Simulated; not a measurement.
# CH3+ (singlet): correlated methods under varied settings at distance C1–H4 = 1.093 Å, part 2 of 2

Gaussian basis; the settings change from run to run.

## (7) BCCD(T) on RHF/def2-SVPD

Contents of in.yaml:

```yaml
crystal:
  periodic: [false, false, false]
  atoms:
    - {symbol: C, position_ang: [0.000000, 0.000000, 0.000000]}
    - {symbol: H, position_ang: [1.093152, 0.013897, -0.000233]}
    - {symbol: H, position_ang: [-0.558612, 0.939744, -0.002802]}
    - {symbol: H, position_ang: [-0.534540, -0.953642, 0.003036]}
basis:
  gaussian: {orbitals: def2-SVPD}
total_charge: 1
magnetization: {spin_polarized: false}
hamiltonian: {pseudopotentials: {relativity: scalar}}
correlation: {method: bccd_t, electrons: all, diis_vectors: 12}
```

On the command line:

```
$ dft run in.yaml --threads 1 --pin off --events-out ev --progress --plain --max-ram 2393MiB
```

The program printed:

```text
Functional definition: HF
  name "HF"
  cite "Fock, Z. Phys. 61, 126 (1930) doi:10.1007/BF01340294"
  parent pbe
  exchange = exact_x
  correlation = 0
439 factors; integrals over basis functions are off by at most 1.2e-3 eV
mean field evaluation 1: about -1066.6902 eV, gradient 1.3e1 eV
mean field evaluation 2: about -1066.6891 eV, gradient 1.3e1 eV
mean field evaluation 4: about -1067.1293 eV, gradient 6.1e-1 eV
mean field evaluation 8: about -1067.1308 eV, gradient 2.0e-5 eV
mean field evaluation 16: about -1067.1308 eV, gradient 2.0e-6 eV
mean field -1067.13079075 eV, -39.2163332330 hartree, gradient 2.0e-6 eV, S^2 0.000000; 0 other end points of the search recorded, 0 dependent functions left out
reference -1067.13079075 eV, -39.2163332330 hartree; 4, 4 occupied and 40, 40 virtual orbitals, 439 factors
second order -3.08859925 eV of doubles, -0.00000000 eV of singles
cycle   1  -3.56423200 eV  change   -4.8e-1 eV  update   3.9e-2
cycle   2  -3.71136302 eV  change   -1.5e-1 eV  update   1.2e-2
cycle   3  -3.71503207 eV  change   -3.7e-3 eV  update   2.0e-3
cycle   4  -3.71494518 eV  change    8.7e-5 eV  update   3.7e-4
cycle   5  -3.71494519 eV  change   -8.9e-9 eV  update   8.8e-5
cycle   6  -3.71494935 eV  change   -4.2e-6 eV  update   2.1e-5
cycle   7  -3.71495259 eV  change   -3.2e-6 eV  update   7.1e-6
perturbative correction -0.05955156 eV, -0.0021884794 hartree
Total energy: -1070.90529491 eV, -39.3550437021 hartree
Relativity: scalar
```

Run time: 0.45 s. Hardware: 1 thread of Intel Xeon Platinum 8488C, shared host.

From the report: correlation -3.7745 eV; largest double amplitude 0.06.

## (8) CCSD(T) on RHF/cc-pVTZ-DK

in.yaml, as its differences from that of step 7:

```diff
@@ -8,6 +8,6 @@
 basis:
-  gaussian: {orbitals: def2-SVPD}
+  gaussian: {orbitals: cc-pVTZ-DK}
 total_charge: 1
 magnetization: {spin_polarized: false}
-hamiltonian: {pseudopotentials: {relativity: scalar}}
-correlation: {method: bccd_t, electrons: all, diis_vectors: 12}
+correlation: {method: ccsd_t, electrons: valence}
+accuracy: high
```

The command is unchanged.

The program printed:

```text
Functional definition: HF
  name "HF"
  cite "Fock, Z. Phys. 61, 126 (1930) doi:10.1007/BF01340294"
  parent pbe
  exchange = exact_x
  correlation = 0
1186 factors; integrals over basis functions are off by at most 2.9e-9 eV
mean field evaluation 1: about -1067.8190 eV, gradient 1.5e1 eV
mean field evaluation 2: about -1067.8184 eV, gradient 1.5e1 eV
mean field evaluation 4: about -1068.3748 eV, gradient 7.5e-1 eV
mean field evaluation 8: about -1068.3769 eV, gradient 1.4e-4 eV
mean field evaluation 16: about -1068.3776 eV, gradient 6.6e-2 eV
mean field -1068.37690448 eV, -39.2621270678 hartree, gradient 9.7e-9 eV, S^2 0.000000; 0 other end points of the search recorded, 0 dependent functions left out
1 core orbitals not correlated: weight in the atoms' cores, before any rotation towards them, 1.000 or more for the frozen orbitals, at most 0.000 for the correlated occupied ones
reference -1068.37690448 eV, -39.2621270678 hartree; 3, 3 occupied and 68, 68 virtual orbitals, 1186 factors
second order -3.59504009 eV of doubles, -0.00000000 eV of singles
cycle   1  -4.03668278 eV  change   -4.4e-1 eV  update   3.8e-2
cycle   2  -4.18688080 eV  change   -1.5e-1 eV  update   1.3e-2
cycle   3  -4.19063839 eV  change   -3.8e-3 eV  update   2.1e-3
cycle   4  -4.19047002 eV  change    1.7e-4 eV  update   4.1e-4
cycle   5  -4.19040827 eV  change    6.2e-5 eV  update   9.0e-5
cycle   6  -4.19041048 eV  change   -2.2e-6 eV  update   2.1e-5
cycle   7  -4.19041151 eV  change   -1.0e-6 eV  update   7.0e-6
cycle   8  -4.19041176 eV  change   -2.5e-7 eV  update   2.4e-6
cycle   9  -4.19041090 eV  change    8.7e-7 eV  update   5.1e-7
cycle  10  -4.19041113 eV  change   -2.3e-7 eV  update   7.9e-8
cycle  11  -4.19041115 eV  change   -2.2e-8 eV  update   2.2e-8
cycle  12  -4.19041112 eV  change    2.2e-8 eV  update   1.4e-8
cycle  13  -4.19041112 eV  change    5.1e-9 eV  update   1.1e-8
cycle  14  -4.19041098 eV  change    1.4e-7 eV  update   6.7e-8
cycle  15  -4.19041096 eV  change    1.8e-8 eV  update   1.7e-8
cycle  16  -4.19041095 eV  change    1.3e-8 eV  update   6.1e-9
cycle  17  -4.19041095 eV  change    1.2e-9 eV  update   2.8e-9
cycle  18  -4.19041095 eV  change  -6.1e-10 eV  update   1.2e-9
cycle  19  -4.19041095 eV  change  -5.5e-10 eV  update  4.9e-10
perturbative correction -0.08282237 eV, -0.0030436661 hartree
Total energy: -1072.65013780 eV, -39.4191654959 hartree
Relativity: scalar
```

It took 1.8 s on 1 thread of Intel Xeon Platinum 8488C, shared host; peak memory 0.29 GiB.

From the report: correlation -4.2732 eV; T1 0.005; largest double amplitude 0.06.

## (9) CCSDT(Q) on UHF/STO-3G

in.yaml, as its differences from that of step 8:

```diff
@@ -8,6 +8,5 @@
 basis:
-  gaussian: {orbitals: cc-pVTZ-DK}
+  gaussian: {orbitals: STO-3G, point_charges: [{charge: 1.00, position_ang: [5.962, 0.670, -0.312]}]}
 total_charge: 1
-magnetization: {spin_polarized: false}
-correlation: {method: ccsd_t, electrons: valence}
-accuracy: high
+magnetization: {spin_polarized: true, initial_magnetization: 0}
+correlation: {method: ccsdt_q, electrons: outside_noble_gas, diis_vectors: 1}
```

Same command.

The program printed:

```text
Functional definition: HF
  name "HF"
  cite "Fock, Z. Phys. 61, 126 (1930) doi:10.1007/BF01340294"
  parent pbe
  exchange = exact_x
  correlation = 0
108 factors; integrals over basis functions are off by at most 2.2e-8 eV
mean field evaluation 1: about -1052.5893 eV, gradient 4.9e0 eV
mean field evaluation 2: about -1052.5887 eV, gradient 4.9e0 eV
mean field evaluation 4: about -1052.7877 eV, gradient 1.9e-1 eV
mean field evaluation 8: about -1052.7879 eV, gradient 3.4e-6 eV
mean field evaluation 16: about -1052.7879 eV, gradient 7.7e-5 eV
mean field -1052.78789136 eV, -38.6892414021 hartree, gradient 3.4e-6 eV, S^2 0.000000; 1 other end points of the search recorded, 0 dependent functions left out
1 core orbitals not correlated: weight in the atoms' cores, before any rotation towards them, 1.000 or more for the frozen orbitals, at most 0.000 for the correlated occupied ones
reference -1052.78789136 eV, -38.6892414021 hartree; 3, 3 occupied and 4, 4 virtual orbitals, 108 factors
second order -1.11064445 eV of doubles, -0.00000000 eV of singles
cycle   1  -1.42454528 eV  change   -3.1e-1 eV  update   3.9e-2
cycle   2  -1.57540035 eV  change   -1.5e-1 eV  update   1.4e-2
cycle   3  -1.58140040 eV  change   -6.0e-3 eV  update   2.5e-3
cycle   4  -1.58404161 eV  change   -2.6e-3 eV  update   1.2e-3
cycle   5  -1.58363669 eV  change    4.0e-4 eV  update   3.0e-4
cycle   6  -1.58318767 eV  change    4.5e-4 eV  update   1.2e-4
cycle   7  -1.58302954 eV  change    1.6e-4 eV  update   4.3e-5
cycle   8  -1.58293882 eV  change    9.1e-5 eV  update   2.1e-5
cycle   9  -1.58292349 eV  change    1.5e-5 eV  update   8.0e-6
cycle  10  -1.58292121 eV  change    2.3e-6 eV  update   3.8e-6
cycle  11  -1.58292437 eV  change   -3.2e-6 eV  update   1.2e-6
cycle  12  -1.58292645 eV  change   -2.1e-6 eV  update   5.4e-7
cycle  13  -1.58292707 eV  change   -6.1e-7 eV  update   2.2e-7
cycle  14  -1.58292748 eV  change   -4.2e-7 eV  update   1.1e-7
perturbative correction -0.00054855 eV, -0.0000201589 hartree
Total energy: -1054.37136739 eV, -38.7474330729 hartree
```

Run time: 0.27 s. Hardware: 1 thread of Intel Xeon Platinum 8488C, shared host.

From the report: ⟨S²⟩ of the determinant 0.000 (pure singlet: 0.00); correlation -1.5835 eV; T1 0.003; largest double amplitude 0.08.

## (10) CCSDT on UHF/cc-pVDZ

in.yaml, as its differences from that of step 9:

```diff
@@ -8,5 +8,6 @@
 basis:
-  gaussian: {orbitals: STO-3G, point_charges: [{charge: 1.00, position_ang: [5.962, 0.670, -0.312]}]}
+  gaussian: {orbitals: cc-pVDZ}
 total_charge: 1
 magnetization: {spin_polarized: true, initial_magnetization: 0}
-correlation: {method: ccsdt_q, electrons: outside_noble_gas, diis_vectors: 1}
+correlation: {method: ccsdt, electrons: outside_noble_gas, diis_vectors: 2}
+output: {forces: true}
```

The command is unchanged.

The program printed:

```text
Functional definition: HF
  name "HF"
  cite "Fock, Z. Phys. 61, 126 (1930) doi:10.1007/BF01340294"
  parent pbe
  exchange = exact_x
  correlation = 0
512 factors; integrals over basis functions are off by at most 2.0e-7 eV
mean field evaluation 1: about -1067.2359 eV, gradient 8.7e0 eV
mean field evaluation 2: about -1067.2349 eV, gradient 8.7e0 eV
mean field evaluation 4: about -1067.6572 eV, gradient 4.1e-1 eV
mean field evaluation 8: about -1067.6584 eV, gradient 3.0e-7 eV
mean field evaluation 16: about -1067.6584 eV, gradient 3.8e-4 eV
mean field -1067.65841247 eV, -39.2357229735 hartree, gradient 6.3e-7 eV, S^2 0.000000; 1 other end points of the search recorded, 0 dependent functions left out
1 core orbitals not correlated: weight in the atoms' cores, before any rotation towards them, 1.000 or more for the frozen orbitals, at most 0.000 for the correlated occupied ones
reference -1067.65841247 eV, -39.2357229735 hartree; 3, 3 occupied and 25, 25 virtual orbitals, 512 factors
second order -2.88424246 eV of doubles, -0.00000000 eV of singles
cycle   1  -3.36992126 eV  change   -4.9e-1 eV  update   4.2e-2
cycle   2  -3.58430774 eV  change   -2.1e-1 eV  update   1.5e-2
cycle   3  -3.58789464 eV  change   -3.6e-3 eV  update   2.7e-3
cycle   4  -3.58943290 eV  change   -1.5e-3 eV  update   7.7e-4
cycle   5  -3.58921449 eV  change    2.2e-4 eV  update   2.7e-4
cycle   6  -3.58912354 eV  change    9.1e-5 eV  update   1.3e-4
cycle   7  -3.58904680 eV  change    7.7e-5 eV  update   6.0e-5
cycle   8  -3.58903238 eV  change    1.4e-5 eV  update   2.3e-5
cycle   9  -3.58901664 eV  change    1.6e-5 eV  update   9.8e-6
cycle  10  -3.58901235 eV  change    4.3e-6 eV  update   3.6e-6
cycle  11  -3.58900970 eV  change    2.7e-6 eV  update   1.8e-6
cycle  12  -3.58900812 eV  change    1.6e-6 eV  update   9.7e-7
cycle  13  -3.58900772 eV  change    3.9e-7 eV  update   3.8e-7
the calculation of the forces begins
Total energy: -1071.24742020 eV, -39.3676165746 hartree
Atom 0 at     0.000000     0.000000     0.000000 Å, force    -0.000002    -0.000000     0.000000 eV/Å
Atom 1 at     1.093152     0.013897    -0.000233 Å, force     0.432994     0.005505    -0.000092 eV/Å
Atom 2 at    -0.558612     0.939744    -0.002802 Å, force    -0.221263     0.372227    -0.001110 eV/Å
Atom 3 at    -0.534540    -0.953642     0.003036 Å, force    -0.211728    -0.377731     0.001202 eV/Å
Dipole moment:    -0.000000    -0.000000     0.000000 e Å
```

Run time: 4.8 s. Hardware: 1 thread of Intel Xeon Platinum 8488C, shared host.

From the report: ⟨S²⟩ of the determinant 0.000 (pure singlet: 0.00); correlation -3.5890 eV; T1 0.004; largest double amplitude 0.06.

## (11) The runs in one table

Where basis and cores are those of an earlier FCI/cc-pVDZ run (-1071.2493 eV), and the state is the same kind, the miss against it is given.

| level | correlated | functions | energy (eV) | from FCI (meV) | time |
| --- | --- | --- | --- | --- | --- |
| BCCD(T) on RHF/x2c-TZVPPall | outside noble gas | 73 | -1072.6533 |  | 0.75 s |
| CISDTQ/6-31G | outside noble gas | 15 | -1069.4050 |  | 0.42 s |
| CCSD on UHF/cc-pVDZ | all | 29 | -1071.2462 |  | 0.24 s |
| CCSD(T) on UHF/6-31++G** (relativity set) | all | 37 | -1071.8516 |  | 0.96 s |
| CCSD(T) on UHF/6-31++G** (beside a point charge) | outside noble gas | 37 | -1072.6220 |  | 2.1 s |
| BCCD(T) on RHF/def2-SVPD (relativity set) | all | 44 | -1070.9053 |  | 0.45 s |
| CCSD(T) on RHF/cc-pVTZ-DK | valence | 72 | -1072.6501 |  | 1.8 s |
| CCSDT(Q) on UHF/STO-3G (beside a point charge) | outside noble gas | 8 | -1054.3714 |  | 0.27 s |
| CCSDT on UHF/cc-pVDZ | outside noble gas | 29 | -1071.2474 | 1.8 | 4.8 s |

## (12) What came out

The summary covers parts 1 to 2.

| quantity | value |
| --- | --- |
| runs | 9 |
| quickest | CCSD on UHF/cc-pVDZ, 0.24 s |
| slowest | CCSDT on UHF/cc-pVDZ, 4.8 s |

Total energies in different bases, with other cores or another treatment of relativity can't be set against each other. CCSDT on UHF/cc-pVDZ took 20 times as long as CCSD on UHF/cc-pVDZ; the jobs differ in more than the method.
